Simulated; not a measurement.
# SiCl₂ (triplet): relaxing a cheap start

Where does this start of SiCl₂ (triplet) end when it is relaxed?

Computed with an electronic-structure code, Gaussian basis. Level: UKS PBE0/def2-TZVP.

### 1 Where the work starts

3 atoms, charge 0, spin multiplicity 3.

Atoms are counted from 1 here; the program's logs count them from 0.

Bond lengths: Si1–Cl2 2.057 Å, Si1–Cl3 2.057 Å. Angles: Cl2–Si1–Cl3 117.9°.

The start was built by rule and, where that kept it together, relaxed with GFN2-xTB. Sticks and bond lists go by distance. 

### 2 Relaxation

File in.yaml:

```yaml
crystal:
  periodic: [false, false, false]
  atoms:
    - {symbol: Si, position_ang: [0.022533, 0.000796, -0.759617]}
    - {symbol: Cl, position_ang: [-0.020781, 1.761481, 0.302375]}
    - {symbol: Cl, position_ang: [0.002931, -1.762111, 0.299385]}
basis:
  gaussian: {orbitals: def2-TZVP}
magnetization: {spin_polarized: true, initial_magnetization: 2}
hamiltonian: {xc: pbe0}
relax: {f_tol: 0.004, max_steps: 80}
```

Command:

```sh
dft run in.yaml --threads 1 --pin off --events-out ev --progress --plain --max-ram 2176MiB
```

Log:

```text
Functional definition: PBE0
  name "PBE0"
  cite "Adamo & Barone, J. Chem. Phys. 110, 6158 (1999) doi:10.1063/1.478522"
  cite "Perdew, Burke & Ernzerhof, Phys. Rev. Lett. 77, 3865 (1996) doi:10.1103/PhysRevLett.77.3865"
  parent pbe
  parameter a = 0.25
  parameter kappa = 0.804
  parameter beta = 0.06672455060314922
  exchange = (1 - a)*pbe_x(kappa = kappa, mu = beta*pi^2/3) + a*exact_x
  correlation = pbe_c(beta = beta)
804 factors; their error is unknown
mean field evaluation 1: about -32911.4148 eV, gradient 8.4e0 eV
mean field evaluation 2: about -32911.6708 eV, gradient 7.6e0 eV
mean field evaluation 4: about -32911.9358 eV, gradient 8.9e-1 eV
mean field evaluation 8: about -32912.0519 eV, gradient 3.1e-2 eV
mean field -32912.05186708 eV, -1209.4955975253 hartree, gradient 8.3e-5 eV, S^2 2.003608; 0 other end points of the search recorded, 0 dependent functions left out
the calculation of the forces begins
reference -32912.05189261 eV, -1209.4955984634 hartree; 25, 23 occupied and 86, 88 virtual orbitals, 804 factors
relax step   1: F+E_penalty+E_count = -32912.05186708 eV  Δ(F+E_penalty+E_count) = +0.000e0 eV  max|allowed force component| = 2.376e-1 eV/Å  Δτ_max = 0.0000 Å  (28 SCF iters, accepted)
these checks for a lower state are left out or cut short: starts, cluster_reference, orbital_swaps, neighbouring_geometries, increment
804 factors; their error is unknown
mean field evaluation 16: about -32911.9435 eV, gradient 4.9e-1 eV
mean field -32912.05445014 eV, -1209.4956924508 hartree, gradient 4.6e-5 eV, S^2 2.003546; 0 other end points of the search recorded, 0 dependent functions left out
the calculation of the forces begins
reference -32912.05447564 eV, -1209.4956933881 hartree; 25, 23 occupied and 86, 88 virtual orbitals, 804 factors
relax step   2: F+E_penalty+E_count = -32912.05445014 eV  Δ(F+E_penalty+E_count) = -2.583e-3 eV  max|allowed force component| = 1.251e-2 eV/Å  Δτ_max = 0.0094 Å  (30 SCF iters, accepted)
these checks for a lower state are left out or cut short: starts, cluster_reference, orbital_swaps, neighbouring_geometries, increment
804 factors; their error is unknown
mean field -32912.05445806 eV, -1209.4956927420 hartree, gradient 1.6e-5 eV, S^2 2.003542; 0 other end points of the search recorded, 0 dependent functions left out
the calculation of the forces begins
reference -32912.05448356 eV, -1209.4956936792 hartree; 25, 23 occupied and 86, 88 virtual orbitals, 804 factors
relax step   3: F+E_penalty+E_count = -32912.05445806 eV  Δ(F+E_penalty+E_count) = -7.924e-6 eV  max|allowed force component| = 5.665e-4 eV/Å  Δτ_max = 0.0006 Å  (23 SCF iters, accepted)
804 factors; their error is unknown
mean field evaluation 32: about -32911.9391 eV, gradient 8.8e-1 eV
mean field -32912.05445806 eV, -1209.4956927420 hartree, gradient 1.6e-5 eV, S^2 2.003542; 1 other end points of the search recorded, 0 dependent functions left out
the calculation of the forces begins
reference -32912.05448356 eV, -1209.4956936792 hartree; 25, 23 occupied and 86, 88 virtual orbitals, 804 factors
Total energy: -32912.05448356 eV, -1209.4956936792 hartree
Atom 0 at     0.022246     0.000786    -0.749945 Å, force     0.000015     0.000001    -0.000508 eV/Å
Atom 1 at    -0.020604     1.756467     0.297535 Å, force    -0.000011     0.000566     0.000254 eV/Å
Atom 2 at     0.003041    -1.757087     0.294553 Å, force    -0.000004    -0.000567     0.000253 eV/Å
Dipole moment:     0.004387     0.000155    -0.147879 e Å
```

It took 6.5 s on 1 thread of AMD EPYC 9R45, shared host; peak memory 0.27 GiB.

The steps of the relaxation:

```
step  energy from step 1 (eV)  largest force component (eV/Å)
   1                   0.0000                          0.2376
   2                  -0.0026                          0.0125
   3                  -0.0026                          0.0006
```

Close pairs (by a distance rule), those that changed most:

```
   bond  before (Å)  after (Å)  change (Å)
Si1–Cl3       2.057      2.045      -0.012
Si1–Cl2       2.057      2.045      -0.012
```

Mulliken charges at the end point, from the report:

```
atom  value (e)
 Si1       0.32
 Cl2      -0.16
 Cl3      -0.16
```

At the end: Bond lengths: Si1–Cl2 2.045 Å, Si1–Cl3 2.045 Å. Angles: Cl2–Si1–Cl3 118.4°.

### 3 Results

| quantity | value |
| --- | --- |
| steps | 3 |
| energy gained | 0.003 eV |
| shift from the start (rms) | 0.008 Å |
| total energy | -32912.0545 eV |
| dipole moment | 0.71 D |
| ⟨S²⟩ | 2.004 |

**Reading.** The bonds of the start are those of the end. Si1–Cl3 went from 2.057 to 2.045 Å. No vibrations were run, so this is a stationary point, not a proven minimum, and this spin need not be the ground state's.
